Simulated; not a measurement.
With the unnamed program at the PBE level (PAW), Ir in the fcc (Cu type) structure (Fm-3m) relaxes to a = 3.870 Å. Ir has 12 nearest neighbours from 2.74 Å (cuboctahedral).

Electronic character: metallic (no gap).

Measured, for comparison: a (Å) 3.831 [static lattice; 0 K; as given in Daniel Mejia-Rodriguez, S. B. Trickey, Physical review. B. (2018), arXiv:1807.09216] against 3.870. The calculation is for a static lattice.

The cell was relaxed with PBE under the symmetry of its start. No spin polarisation was allowed. Scalar-relativistic: spin–orbit coupling is off unless named, which matters more the heavier the elements.

Potentials: the earlier of the program's two PAW sets.
